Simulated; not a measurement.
With PBE (plane waves, PAW), HfO$_{2}$ in the monoclinic phase (P2_1/c; Hf on 4e, O on 4e, O on 4e) relaxes to a = 5.162 Å, b = 5.212 Å, c = 5.353 Å, β = 99.7°. Its formation energy from the elements is -3.44 eV/atom, with no fitted shifts.

The Kohn–Sham gap is 4.04 eV (indirect).

Measured, for comparison: gap (eV) 5.70 [temperature not stated; as given in Kamal Choudhary, Qin Zhang, Andrew C.E. Reid et al., Scientific Data (2018), arXiv:1804.01032] against 4.04 (no spin–orbit coupling). The calculation is for a static lattice.

The PBE relaxation kept the symmetry of its start. The run is not spin-polarised. The references are the lowest solids computed at this level, not always the standard phases (solids in place of the gases). Scalar-relativistic: spin–orbit coupling is off unless named, which matters more the heavier the elements.

Potentials: the earlier of the program's two PAW sets.
